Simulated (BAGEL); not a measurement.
# PBE0/def2-SVP (density fitting with cc-pvqz-jkfit) run of C4H6 (1-methylcyclopropene)

What is the energy change on altering one bond length of C4H6 (1-methylcyclopropene) at PBE0/def2-SVP (density fitting with cc-pvqz-jkfit)? 

The calculation is run with BAGEL 1.2.2.

2 further runs of the same task are left out: 2 set aside as unsound or not needed. Runs told in other sessions of the task aren't counted.

**Experimental background.**

NIST CCCBDB quotes, for the gas: dipole moment 0.84 D.

How close the calculation comes is told below.

## (1) The system as given

The species is C4H6 (10 atoms), meant as a singlet with charge 0. As SMILES, `CC1=CC1`. The shape is that of a PBE0-D4/def2-TZVP optimisation.

Bond lengths: C1–C2 1.466 Å, C2–C3 1.289 Å, C2–C4 1.499 Å, C3–C4 1.499 Å, C1–H5 1.091 Å, C1–H6 1.094 Å, C1–H7 1.094 Å, C3–H8 1.077 Å, C4–H9 1.092 Å, C4–H10 1.092 Å. Some angles: C1–C2–C3 152.0°, C1–C2–C4 143.5°, C3–C2–C4 64.5°, C2–C3–C4 64.5°, C2–C4–C3 50.9°, C2–C1–H5 111.7°, C2–C1–H6 110.4°, C2–C1–H7 110.4°, C2–C3–H8 150.2°, C4–C3–H8 145.2°.

## (2) A single-point energy at PBE0/def2-SVP (density fitting with cc-pvqz-jkfit)

input.json reads:

```json
{ "bagel" : [

{
  "title" : "molecule",
  "basis" : "svp",
  "df_basis" : "cc-pvqz-jkfit",
  "angstrom" : "true",
  "geometry" : [
    { "atom" : "C", "xyz" : [   -1.052000,    0.764450,   -0.696000 ] },
    { "atom" : "C", "xyz" : [   -0.077490,   -0.131870,   -0.065620 ] },
    { "atom" : "C", "xyz" : [    0.394240,   -1.304990,    0.184780 ] },
    { "atom" : "C", "xyz" : [    1.141980,   -0.163730,    0.805090 ] },
    { "atom" : "H", "xyz" : [   -1.795560,    0.210480,   -1.271520 ] },
    { "atom" : "H", "xyz" : [   -1.567100,    1.360960,    0.062940 ] },
    { "atom" : "H", "xyz" : [   -0.545630,    1.469970,   -1.361510 ] },
    { "atom" : "H", "xyz" : [    0.347530,   -2.374650,    0.071740 ] },
    { "atom" : "H", "xyz" : [    1.046760,    0.029530,    1.875710 ] },
    { "atom" : "H", "xyz" : [    2.107280,    0.139860,    0.394370 ] }
  ]
},
{ "title" : "ks", "xc_func" : "pbe0" },
{ "title" : "print", "file" : "orbitals.molden", "orbitals" : "true" }

]}
```

Run with:

```sh
BAGEL_NUM_THREADS=1 BAGEL input.json > input.out
```

The log of the run:

```text
* using 1 threads per process

  ===============================================================
  ===============================================================

  *** Geometry ***

  { "atom" : "C", "xyz" : [     -1.987992,      1.444601,     -1.315249 ] },
  { "atom" : "C", "xyz" : [     -0.146435,     -0.249198,     -0.124004 ] },
  { "atom" : "C", "xyz" : [      0.745006,     -2.466074,      0.349184 ] },
  { "atom" : "C", "xyz" : [      2.158029,     -0.309405,      1.521400 ] },
  { "atom" : "H", "xyz" : [     -3.393117,      0.397750,     -2.402825 ] },
  { "atom" : "H", "xyz" : [     -2.961390,      2.571842,      0.118939 ] },
  { "atom" : "H", "xyz" : [     -1.031091,      2.777841,     -2.572881 ] },
  { "atom" : "H", "xyz" : [      0.656737,     -4.487438,      0.135569 ] },
  { "atom" : "H", "xyz" : [      1.978090,      0.055804,      3.544578 ] },
  { "atom" : "H", "xyz" : [      3.982182,      0.264297,      0.745251 ] },

  Number of auxiliary basis functions:      730

  Since a DF basis is specified, we compute 2- and 3-index integrals:
    o Being stored without compression. Storage requirement is 0.043 GB

  Number of basis functions:       86
  Number of electrons      :       30

    * METHOD: MOLECULE                             0.59

  *** Kohn-Sham DFT ***

    * Removing 18585 points whose weight is below 1.00e-10
    * Grid points: 130475

  === Nuclear Repulsion ===
   108.7347704918

       - DIIS with orbital gradients will be used.

  === KS iteration (pbe0 / svp) ===
      0       -119.99359217          0.15326969           0.39
      1        -98.36516933          0.15533215           0.39
      2       -117.59486752          0.16207223           0.39
      3       -144.70543921          0.07698356           0.38
      4       -151.96349444          0.08166361           0.39
      5       -155.37327255          0.02393439           0.39
      6       -154.98815812          0.03627206           0.39
      7       -155.38552173          0.02323398           0.37
      8       -155.60749523          0.00714084           0.38
      9       -155.63593844          0.00352148           0.38
     10       -155.63964798          0.00170074           0.38
     11       -155.64073452          0.00056812           0.39
     12       -155.64087663          0.00011146           0.38
     13       -155.64088175          0.00003470           0.38
     14       -155.64088211          0.00002007           0.38
     15       -155.64088228          0.00000246           0.38
     16       -155.64088228          0.00000063           0.38
     17       -155.64088228          0.00000029           0.37
     18       -155.64088228          0.00000012           0.37
     19       -155.64088228          0.00000004           0.38
     20       -155.64088228          0.00000001           0.37
    * SCF iteration converged.

    * Permanent dipole moment:
           (    0.297398,    -0.091587,     0.205753) a.u.

    * METHOD: KS                                   8.76

    * METHOD: PRINT                                0.02

  ===============================================================
```

It took 9.6 s on 1 thread of Arm Neoverse V1, shared host; peak memory 0.51 GiB.

## (3) The distorted shape at the same level

job.json reads:

```json
{ "bagel": [

{
  "title": "molecule",
  "basis": "svp",
  "df_basis": "cc-pvqz-jkfit",
  "angstrom": true,
  "geometry": [
    { "atom": "C", "xyz": [      -1.341574,       0.673378,      -0.572791 ] },
    { "atom": "C", "xyz": [      -0.367064,      -0.222942,       0.057589 ] },
    { "atom": "C", "xyz": [       0.104666,      -1.396062,       0.307989 ] },
    { "atom": "C", "xyz": [       0.852406,      -0.254802,       0.928299 ] },
    { "atom": "H", "xyz": [      -2.085134,       0.119408,      -1.148311 ] },
    { "atom": "H", "xyz": [      -1.856674,       1.269888,       0.186149 ] },
    { "atom": "H", "xyz": [      -0.835204,       1.378898,      -1.238301 ] },
    { "atom": "H", "xyz": [       0.057956,      -2.465722,       0.194949 ] },
    { "atom": "H", "xyz": [       0.757186,      -0.061542,       1.998919 ] },
    { "atom": "H", "xyz": [       2.107280,       0.139860,       0.394370 ] }
  ]
},

{ "title": "ks", "xc_func": "pbe0" },

{ "title": "print", "file": "orbitals.molden", "orbitals": true }

]}
```

Run with:

```sh
BAGEL_NUM_THREADS=1 BAGEL job.json > job.out
```

The log of the run:

```text
* using 1 threads per process

  ===============================================================
  ===============================================================

  *** Geometry ***

  { "atom" : "C", "xyz" : [     -2.535207,      1.272500,     -1.082418 ] },
  { "atom" : "C", "xyz" : [     -0.693650,     -0.421299,      0.108827 ] },
  { "atom" : "C", "xyz" : [      0.197790,     -2.638175,      0.582015 ] },
  { "atom" : "C", "xyz" : [      1.610814,     -0.481506,      1.754231 ] },
  { "atom" : "H", "xyz" : [     -3.940332,      0.225648,     -2.169993 ] },
  { "atom" : "H", "xyz" : [     -3.508605,      2.399741,      0.351771 ] },
  { "atom" : "H", "xyz" : [     -1.578307,      2.605740,     -2.340050 ] },
  { "atom" : "H", "xyz" : [      0.109521,     -4.659539,      0.368400 ] },
  { "atom" : "H", "xyz" : [      1.430874,     -0.116298,      3.777409 ] },
  { "atom" : "H", "xyz" : [      3.982182,      0.264297,      0.745251 ] },

  Number of auxiliary basis functions:      730

  Since a DF basis is specified, we compute 2- and 3-index integrals:
    o Being stored without compression. Storage requirement is 0.043 GB

  Number of basis functions:       86
  Number of electrons      :       30

    * METHOD: MOLECULE                             0.59

  *** Kohn-Sham DFT ***

    * Removing 18180 points whose weight is below 1.00e-10
    * Grid points: 130880

  === Nuclear Repulsion ===
   107.6290966813

       - DIIS with orbital gradients will be used.

  === KS iteration (pbe0 / svp) ===
      0       -119.87061271          0.15206899           0.40
      1       -107.45896501          0.14847200           0.40
      2       -117.63592222          0.15888191           0.40
      3       -145.66893897          0.07966163           0.41
      4       -151.91439633          0.07813260           0.41
      5       -155.45938633          0.01794809           0.41
      6       -155.30190917          0.02489473           0.41
      7       -155.52103754          0.01335224           0.41
      8       -155.58796214          0.00591658           0.41
      9       -155.60286029          0.00314563           0.41
     10       -155.60698161          0.00042807           0.41
     11       -155.60705927          0.00014731           0.41
     12       -155.60706837          0.00003729           0.41
     13       -155.60706901          0.00001134           0.41
     14       -155.60706905          0.00000498           0.41
     15       -155.60706906          0.00000279           0.40
     16       -155.60706906          0.00000036           0.41
     17       -155.60706906          0.00000043           0.41
     18       -155.60706906          0.00000008           0.42
     19       -155.60706906          0.00000002           0.42
     20       -155.60706906          0.00000001           0.42
    * SCF iteration converged.

    * Permanent dipole moment:
           (    0.509124,    -0.022854,     0.187787) a.u.

    * METHOD: KS                                   9.43

    * METHOD: PRINT                                0.02

  ===============================================================
```

Run time: 10 s. Hardware: 1 thread of Arm Neoverse V1, shared host; peak memory 0.52 GiB.

## (4) Outcome

Level: PBE0/def2-SVP (density fitting with cc-pvqz-jkfit).

| quantity | value |
| --- | --- |
| first shape: total energy | -155.64088 Eh |
| first shape: dipole moment | 0.95 D |
| first shape: HOMO energy | -6.80 eV |
| first shape: LUMO energy | 0.72 eV |
| first shape: HOMO–LUMO gap | 7.52 eV |
| distorted shape: total energy | -155.60707 Eh |
| distorted shape: dipole moment | 1.38 D |
| distorted shape: HOMO energy | -6.73 eV |
| distorted shape: LUMO energy | 0.59 eV |
| distorted shape: HOMO–LUMO gap | 7.32 eV |
| energy change with the C4–H10 bond stretched from 1.092 to 1.420 Å | 0.920 eV |

**Reading.** With the C4–H10 bond stretched from 1.092 to 1.420 Å the energy rises by 0.92 eV (21.2 kcal/mol). The first shape isn't relaxed at this level, so the change isn't measured from a minimum. Experiment gives 0.84 D for the dipole moment (NIST CCCBDB), so the computed value is 0.11 D (13 %) too high.
